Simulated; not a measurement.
# B₂H₂ (singlet): correlated methods under varied settings at distance B1–H3 = 1.082 Å

What do other methods and options give for B₂H₂ (singlet) at this geometry, and how long do they take?

The runs use an electronic-structure code, Gaussian basis; the settings change from run to run.

15 further runs of the same task are left out: 10 that didn't finish, 5 set aside as unsound or not needed.

## Step 1: The geometry

The geometry derives from a PBE0/def2-TZVP stationary point (not a proven minimum). One bond is set to the value named and the two fragments are kept rigid.

4 atoms, charge 0, spin multiplicity 1.

Atoms are counted from 1 here; the program's logs count them from 0.

Bond lengths: B1–B2 1.525 Å, B1–H3 1.082 Å, B2–H4 1.176 Å. Angles: B2–B1–H3 180.0°, B1–B2–H4 180.0°.

## Step 2: HF/6-31G

Contents of in.yaml:

```yaml
crystal:
  periodic: [false, false, false]
  atoms:
    - {symbol: B, position_ang: [0.000000, 0.000000, 0.785954]}
    - {symbol: B, position_ang: [0.000000, 0.000000, -0.739086]}
    - {symbol: H, position_ang: [0.000000, 0.000000, 1.867954]}
    - {symbol: H, position_ang: [0.000000, 0.000000, -1.914820]}
basis:
  gaussian: {orbitals: 6-31G}
magnetization: {spin_polarized: false}
hamiltonian: {xc: hf}
accuracy: high
output: {orbitals: {seedname: orbitals}}
```

Launch:

```bash
dft run in.yaml --threads 1 --pin off --events-out ev --progress --plain --max-ram 2393MiB
```

Log:

```text
Functional definition: HF
  name "HF"
  cite "Fock, Z. Phys. 61, 126 (1930) doi:10.1007/BF01340294"
  parent pbe
  exchange = exact_x
  correlation = 0
498 factors; integrals over basis functions are off by at most 3.3e-9 eV
mean field evaluation 1: about -1369.3809 eV, gradient 1.1e1 eV
mean field evaluation 2: about -1369.3836 eV, gradient 1.1e1 eV
mean field evaluation 4: about -1370.0571 eV, gradient 3.0e-1 eV
mean field evaluation 8: about -1370.0576 eV, gradient 3.3e-6 eV
mean field evaluation 16: about -1370.0576 eV, gradient 1.8e-8 eV
mean field -1370.05756113 eV, -50.3486867133 hartree, gradient 1.8e-8 eV, S^2 0.000000; 0 other end points of the search recorded, 0 dependent functions left out
reference -1370.05756113 eV, -50.3486867133 hartree; 6, 6 occupied and 16, 16 virtual orbitals, 498 factors
Total energy: -1370.05756113 eV, -50.3486867133 hartree
```

It took 0.15 s on 1 thread of Arm Neoverse V1, shared host.

## Step 3: CCSD(T) on RHF/def2-TZVP

in.yaml: that of step 2 with these lines changed.

```diff
@@ -8,6 +8,4 @@
 basis:
-  gaussian: {orbitals: 6-31G}
+  gaussian: {orbitals: def2-TZVP}
 magnetization: {spin_polarized: false}
-hamiltonian: {xc: hf}
-accuracy: high
-output: {orbitals: {seedname: orbitals}}
+correlation: {method: ccsd_t, electrons: valence, diis_vectors: 12}
```

Same command.

Log:

```text
Functional definition: HF
  name "HF"
  cite "Fock, Z. Phys. 61, 126 (1930) doi:10.1007/BF01340294"
  parent pbe
  exchange = exact_x
  correlation = 0
494 factors; integrals over basis functions are off by at most 8.3e-4 eV
mean field evaluation 1: about -1370.2024 eV, gradient 1.3e1 eV
mean field evaluation 2: about -1370.2023 eV, gradient 1.3e1 eV
mean field evaluation 4: about -1371.0468 eV, gradient 5.3e-1 eV
mean field evaluation 8: about -1371.0481 eV, gradient 1.1e-4 eV
mean field evaluation 16: about -1369.9260 eV, gradient 1.2e1 eV
mean field evaluation 32: about -1371.0290 eV, gradient 1.5e0 eV
mean field -1371.04805803 eV, -50.3850868029 hartree, gradient 1.7e-6 eV, S^2 0.000000; 2 other end points of the search recorded, 0 dependent functions left out; unrestricted orbitals would lower it
2 core orbitals not correlated: weight in the atoms' cores, before any rotation towards them, 1.000 or more for the frozen orbitals, at most 0.000 for the correlated occupied ones
reference -1371.04805803 eV, -50.3850868029 hartree; 4, 4 occupied and 68, 68 virtual orbitals, 494 factors
second order -4.54269438 eV of doubles, -0.00000000 eV of singles
cycle   1  -5.14670033 eV  change   -6.0e-1 eV  update   6.5e-2
cycle   2  -5.40084893 eV  change   -2.5e-1 eV  update   2.8e-2
cycle   3  -5.42428161 eV  change   -2.3e-2 eV  update   1.2e-2
cycle   4  -5.42543952 eV  change   -1.2e-3 eV  update   8.0e-3
cycle   5  -5.42861137 eV  change   -3.2e-3 eV  update   6.0e-3
cycle   6  -5.43342172 eV  change   -4.8e-3 eV  update   3.2e-3
cycle   7  -5.43506553 eV  change   -1.6e-3 eV  update   1.0e-3
cycle   8  -5.43490638 eV  change    1.6e-4 eV  update   2.2e-4
cycle   9  -5.43484074 eV  change    6.6e-5 eV  update   5.4e-5
cycle  10  -5.43484707 eV  change   -6.3e-6 eV  update   1.7e-5
cycle  11  -5.43485100 eV  change   -3.9e-6 eV  update   4.7e-6
perturbative correction -0.22059758 eV, -0.0081068116 hartree
Total energy: -1376.70350661 eV, -50.5929207049 hartree
```

Wall time 0.96 s (1 thread of Arm Neoverse V1, shared host).

From the report: correlation -5.6554 eV; T1 0.014; largest double amplitude 0.13.

## Step 4: NEVPT2(2,6)/6-31G

in.yaml: that of step 3 with these lines changed.

```diff
@@ -8,4 +8,4 @@
 basis:
-  gaussian: {orbitals: def2-TZVP}
-magnetization: {spin_polarized: false}
-correlation: {method: ccsd_t, electrons: valence, diis_vectors: 12}
+  gaussian: {orbitals: 6-31G}
+correlation: {method: sc_nevpt2, electrons: outside_noble_gas, active_space: {window: {electrons: 2, orbitals: 6}, states: [{multiplicity: 1, weights: [0.5, 1, 1, 1]}], root: 2}}
+output: {forces: true}
```

Same command.

Log:

```text
Functional definition: HF
  name "HF"
  cite "Fock, Z. Phys. 61, 126 (1930) doi:10.1007/BF01340294"
  parent pbe
  exchange = exact_x
  correlation = 0
476 factors; integrals over basis functions are off by at most 1.5e-7 eV
mean field evaluation 1: about -1369.3809 eV, gradient 1.1e1 eV
mean field evaluation 2: about -1369.3836 eV, gradient 1.1e1 eV
mean field evaluation 4: about -1370.0571 eV, gradient 3.0e-1 eV
mean field evaluation 8: about -1370.0576 eV, gradient 3.3e-6 eV
mean field evaluation 16: about -1370.0576 eV, gradient 2.5e-4 eV
mean field -1370.05756111 eV, -50.3486867125 hartree, gradient 1.0e-6 eV, S^2 0.000000; 2 other end points of the search recorded, 0 dependent functions left out; unrestricted orbitals would lower it
reference -1370.05756111 eV, -50.3486867125 hartree; 6, 6 occupied and 16, 16 virtual orbitals, 476 factors
state -1370.99881717 eV, -50.3832772345 hartree
state -1370.99881717 eV, -50.3832772345 hartree
state -1370.39313151 eV, -50.3610186971 hartree
state -1367.39874119 eV, -50.2509768825 hartree
state -1370.99881717 eV, -50.3832772345 hartree; corrected -1372.86238535 eV, -50.4517621020 hartree
state -1370.99881717 eV, -50.3832772345 hartree; corrected -1372.86238535 eV, -50.4517621020 hartree
state -1370.39313151 eV, -50.3610186971 hartree; corrected -1372.37559193 eV, -50.4338727740 hartree
state -1367.39874119 eV, -50.2509768825 hartree; corrected -1369.29079060 eV, -50.3205084160 hartree
an earlier search ended where averaged states of different weights were degenerate, so these states were given the mean of their weights and the orbitals were optimised with it
the calculation of the forces begins
Total energy: -1372.37559193 eV, -50.4338727740 hartree
Atom 0 at     0.000000     0.000000     0.785954 Å, force    -0.000000     0.000000    -2.221801 eV/Å
Atom 1 at     0.000000     0.000000    -0.739086 Å, force     0.000000    -0.000000    -1.082203 eV/Å
Atom 2 at     0.000000     0.000000     1.867954 Å, force     0.000000    -0.000000     3.419670 eV/Å
Atom 3 at     0.000000     0.000000    -1.914820 Å, force    -0.000000     0.000000    -0.115666 eV/Å
Dipole moment:    -0.000000     0.000000     0.015555 e Å
```

It took 0.99 s on 1 thread of Arm Neoverse V1, shared host.

From the report: 18 determinants; active occupations (of the averaged states) 0.83, 0.83, 0.17, 0.17, 0.00, 0.00.

## Step 5: BCCD on RHF/6-31G

in.yaml: that of step 4 with these lines changed.

```diff
@@ -9,3 +9,3 @@
   gaussian: {orbitals: 6-31G}
-correlation: {method: sc_nevpt2, electrons: outside_noble_gas, active_space: {window: {electrons: 2, orbitals: 6}, states: [{multiplicity: 1, weights: [0.5, 1, 1, 1]}], root: 2}}
-output: {forces: true}
+magnetization: {spin_polarized: false}
+correlation: {method: bccd, electrons: outside_noble_gas, diis_vectors: 12}
```

Launched as before.

Log:

```text
Functional definition: HF
  name "HF"
  cite "Fock, Z. Phys. 61, 126 (1930) doi:10.1007/BF01340294"
  parent pbe
  exchange = exact_x
  correlation = 0
316 factors; integrals over basis functions are off by at most 2.2e-4 eV
mean field evaluation 1: about -1369.3809 eV, gradient 1.1e1 eV
mean field evaluation 2: about -1369.3836 eV, gradient 1.1e1 eV
mean field evaluation 4: about -1370.0571 eV, gradient 3.0e-1 eV
mean field evaluation 8: about -1370.0576 eV, gradient 3.3e-6 eV
mean field evaluation 16: about -1369.7115 eV, gradient 7.6e0 eV
mean field evaluation 32: about -1370.0576 eV, gradient 5.4e-3 eV
mean field -1370.05756509 eV, -50.3486868586 hartree, gradient 1.0e-6 eV, S^2 0.000000; 2 other end points of the search recorded, 0 dependent functions left out; unrestricted orbitals would lower it
2 core orbitals not correlated: weight in the atoms' cores, before any rotation towards them, 1.000 or more for the frozen orbitals, at most 0.000 for the correlated occupied ones
reference -1370.05756509 eV, -50.3486868586 hartree; 4, 4 occupied and 16, 16 virtual orbitals, 316 factors
second order -2.41549559 eV of doubles, -0.00000000 eV of singles
cycle   1  -2.90654206 eV  change   -4.9e-1 eV  update   6.4e-2
cycle   2  -3.14660681 eV  change   -2.4e-1 eV  update   2.9e-2
cycle   3  -3.16137685 eV  change   -1.5e-2 eV  update   9.2e-3
cycle   4  -3.16322747 eV  change   -1.9e-3 eV  update   5.8e-3
cycle   5  -3.16428288 eV  change   -1.1e-3 eV  update   5.1e-3
cycle   6  -3.16825594 eV  change   -4.0e-3 eV  update   4.2e-3
cycle   7  -3.17162831 eV  change   -3.4e-3 eV  update   1.8e-3
cycle   8  -3.17155733 eV  change    7.1e-5 eV  update   3.9e-4
cycle   9  -3.17142800 eV  change    1.3e-4 eV  update   8.5e-5
cycle  10  -3.17146155 eV  change   -3.4e-5 eV  update   2.2e-5
cycle  11  -3.17146451 eV  change   -3.0e-6 eV  update   6.4e-6
Total energy: -1373.22902959 eV, -50.4652360295 hartree
```

Run time: 0.3 s. Hardware: 1 thread of Arm Neoverse V1, shared host.

From the report: correlation -3.1715 eV; largest double amplitude 0.17.

## Step 6: MP2 on RHF/6-31G

in.yaml: that of step 5 with these lines changed.

```diff
@@ -10,2 +10,3 @@
 magnetization: {spin_polarized: false}
-correlation: {method: bccd, electrons: outside_noble_gas, diis_vectors: 12}
+correlation: {method: mp2, electrons: all}
+scf: {lower_state_search: light}
```

Same command.

Log:

```text
Functional definition: HF
  name "HF"
  cite "Fock, Z. Phys. 61, 126 (1930) doi:10.1007/BF01340294"
  parent pbe
  exchange = exact_x
  correlation = 0
316 factors; integrals over basis functions are off by at most 2.2e-4 eV
mean field evaluation 1: about -1369.3809 eV, gradient 1.1e1 eV
mean field evaluation 2: about -1369.3836 eV, gradient 1.1e1 eV
mean field evaluation 4: about -1370.0571 eV, gradient 3.0e-1 eV
mean field evaluation 8: about -1370.0576 eV, gradient 3.3e-6 eV
mean field evaluation 16: about -1370.0576 eV, gradient 2.5e-4 eV
mean field -1370.05756509 eV, -50.3486868586 hartree, gradient 1.0e-6 eV, S^2 0.000000; 2 other end points of the search recorded, 0 dependent functions left out; unrestricted orbitals would lower it
reference -1370.05756509 eV, -50.3486868586 hartree; 6, 6 occupied and 16, 16 virtual orbitals, 316 factors
second order -2.48263134 eV of doubles, -0.00000000 eV of singles
Total energy: -1372.54019642 eV, -50.4399218773 hartree
```

Wall time 0.12 s (1 thread of Arm Neoverse V1, shared host).

## Step 7: BCCD on RHF/6-31G

in.yaml: that of step 6 with these lines changed.

```diff
@@ -10,3 +10,3 @@
 magnetization: {spin_polarized: false}
-correlation: {method: mp2, electrons: all}
-scf: {lower_state_search: light}
+correlation: {method: bccd, electrons: outside_noble_gas}
+output: {forces: true}
```

Same command.

Log:

```text
Functional definition: HF
  name "HF"
  cite "Fock, Z. Phys. 61, 126 (1930) doi:10.1007/BF01340294"
  parent pbe
  exchange = exact_x
  correlation = 0
316 factors; integrals over basis functions are off by at most 2.2e-4 eV
mean field evaluation 1: about -1369.3809 eV, gradient 1.1e1 eV
mean field evaluation 2: about -1369.3836 eV, gradient 1.1e1 eV
mean field evaluation 4: about -1370.0571 eV, gradient 3.0e-1 eV
mean field evaluation 8: about -1370.0576 eV, gradient 3.3e-6 eV
mean field evaluation 16: about -1369.7115 eV, gradient 7.6e0 eV
mean field evaluation 32: about -1370.0576 eV, gradient 5.4e-3 eV
mean field -1370.05756509 eV, -50.3486868586 hartree, gradient 1.0e-6 eV, S^2 0.000000; 2 other end points of the search recorded, 0 dependent functions left out; unrestricted orbitals would lower it
2 core orbitals not correlated: weight in the atoms' cores, before any rotation towards them, 1.000 or more for the frozen orbitals, at most 0.000 for the correlated occupied ones
reference -1370.05756509 eV, -50.3486868586 hartree; 4, 4 occupied and 16, 16 virtual orbitals, 316 factors
second order -2.41549559 eV of doubles, -0.00000000 eV of singles
cycle   1  -2.90654207 eV  change   -4.9e-1 eV  update   6.4e-2
cycle   2  -3.14660681 eV  change   -2.4e-1 eV  update   2.9e-2
cycle   3  -3.16137684 eV  change   -1.5e-2 eV  update   9.2e-3
cycle   4  -3.16322748 eV  change   -1.9e-3 eV  update   5.8e-3
cycle   5  -3.16428321 eV  change   -1.1e-3 eV  update   5.1e-3
cycle   6  -3.16825522 eV  change   -4.0e-3 eV  update   4.2e-3
cycle   7  -3.17162841 eV  change   -3.4e-3 eV  update   1.8e-3
cycle   8  -3.17155741 eV  change    7.1e-5 eV  update   3.9e-4
cycle   9  -3.17142798 eV  change    1.3e-4 eV  update   8.5e-5
cycle  10  -3.17146411 eV  change   -3.6e-5 eV  update   2.2e-5
cycle  11  -3.17146224 eV  change    1.9e-6 eV  update   6.3e-6
cycle  12  -3.17146304 eV  change   -8.0e-7 eV  update   2.1e-6
the calculation of the forces begins
Total energy: -1373.22902813 eV, -50.4652359756 hartree
Atom 0 at     0.000000     0.000000     0.785954 Å, force    -0.000000     0.000000    -2.627003 eV/Å
Atom 1 at     0.000000     0.000000    -0.739086 Å, force     0.000000    -0.000000    -0.635324 eV/Å
Atom 2 at     0.000000     0.000000     1.867954 Å, force     0.000000     0.000000     3.578516 eV/Å
Atom 3 at     0.000000     0.000000    -1.914820 Å, force     0.000000     0.000000    -0.316189 eV/Å
Dipole moment:    -0.000000     0.000000     0.012098 e Å
```

Wall time 0.39 s (1 thread of Arm Neoverse V1, shared host).

From the report: correlation -3.1715 eV; largest double amplitude 0.17.

[end of part 1 of 2]
